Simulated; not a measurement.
Ge:
```cif
data_Ge2
_chemical_formula_sum 'Ge2'
_space_group_name_H-M_alt 'P 1'
_space_group_IT_number 1
_cell_length_a 4.07412
_cell_length_b 4.07412
_cell_length_c 4.07412
_cell_angle_alpha 60.000
_cell_angle_beta 60.000
_cell_angle_gamma 60.000
loop_
_space_group_symop_operation_xyz
  'x, y, z'
loop_
_atom_site_label
_atom_site_type_symbol
_atom_site_fract_x
_atom_site_fract_y
_atom_site_fract_z
_atom_site_occupancy
Ge1 Ge 0.00000 0.00000 0.00000 1
Ge2 Ge 0.25000 0.25000 0.25000 1
```

Relaxed with PBE.

Which orbitals make up the states near the Fermi level in PBE in a plane-wave PAW code?

Within 0.5 eV of the Fermi level: Ge 4p 83 %, Ge 4s 14 %. Projections are on Löwdin-orthogonalised atomic valence shells; empty p or d shells of many metals are not among them.

Tabulate the density of states.

States/eV per cell of 2 atoms, in 0.25 eV bins, energy from the Fermi level.

| E (eV) | total | Ge 4p | Ge 4s |
|---|---|---|---|
| -7.85 | 0.58 | 0.20 | 0.38 |
| -7.60 | 0.76 | 0.28 | 0.47 |
| -7.35 | 1.18 | 0.51 | 0.65 |
| -7.10 | 0.80 | 0.35 | 0.44 |
| -6.85 | 0.60 | 0.26 | 0.34 |
| -6.60 | 0.49 | 0.21 | 0.28 |
| -6.35 | 0.42 | 0.18 | 0.23 |
| -6.10 | 0.36 | 0.15 | 0.20 |
| -5.85 | 0.31 | 0.13 | 0.17 |
| -5.60 | 0.26 | 0.12 | 0.15 |
| -5.35 | 0.23 | 0.10 | 0.13 |
| -5.10 | 0.20 | 0.09 | 0.11 |
| -4.85 | 0.17 | 0.08 | 0.10 |
| -4.60 | 0.15 | 0.07 | 0.08 |
| -4.35 | 0.13 | 0.06 | 0.07 |
| -4.10 | 0.50 | 0.43 | 0.07 |
| -3.85 | 1.40 | 1.31 | 0.08 |
| -3.60 | 1.15 | 1.05 | 0.09 |
| -3.35 | 1.13 | 1.04 | 0.09 |
| -3.10 | 1.23 | 1.14 | 0.08 |
| -2.85 | 1.56 | 1.47 | 0.08 |
| -2.60 | 1.53 | 1.45 | 0.07 |
| -2.35 | 1.45 | 1.38 | 0.06 |
| -2.10 | 1.37 | 1.31 | 0.05 |
| -1.85 | 1.29 | 1.24 | 0.04 |
| -1.60 | 1.23 | 1.19 | 0.03 |
| -1.35 | 1.07 | 1.04 | 0.02 |
| -1.10 | 0.67 | 0.65 | 0.01 |
| -0.85 | 0.45 | 0.44 | 0.01 |
| -0.60 | 0.30 | 0.29 | 0.00 |
| -0.35 | 0.18 | 0.18 | 0.00 |
| -0.10 | 0.06 | 0.06 | 0.00 |
| 0.15 | 0.02 | 0.01 | 0.01 |
| 0.40 | 0.10 | 0.05 | 0.05 |
| 0.65 | 0.21 | 0.12 | 0.08 |
| 0.90 | 0.57 | 0.34 | 0.18 |
| 1.15 | 0.92 | 0.58 | 0.27 |
| 1.40 | 1.29 | 0.83 | 0.35 |
| 1.65 | 1.92 | 1.26 | 0.50 |
| 1.90 | 1.45 | 0.96 | 0.36 |
| 2.15 | 1.02 | 0.66 | 0.24 |
| 2.40 | 0.96 | 0.64 | 0.21 |
| 2.65 | 1.10 | 0.75 | 0.23 |
| 2.90 | 0.92 | 0.67 | 0.16 |
| 3.15 | 0.91 | 0.69 | 0.12 |
| 3.40 | 1.55 | 1.22 | 0.13 |
| 3.65 | 1.75 | 1.38 | 0.12 |
| 3.90 | 1.28 | 1.01 | 0.09 |
| 4.15 | 1.10 | 0.86 | 0.08 |
| 4.40 | 1.06 | 0.82 | 0.06 |
| 4.65 | 1.55 | 1.10 | 0.07 |

Space group Fd-3m (diamond). Symmetry was held in the PBE relaxation. The measured gap is 0.79 eV (static lattice; measured zero-point renormalisation of 52 meV added back; as given in Anna Miglio, Véronique Brousseau-Couture, Emile Godbout et al., npj Computational Materials (2020), arXiv:2011.12765), which this level misses. Spin–orbit coupling is left out wherever it is not named.

Potentials: the earlier of the program's two PAW sets.
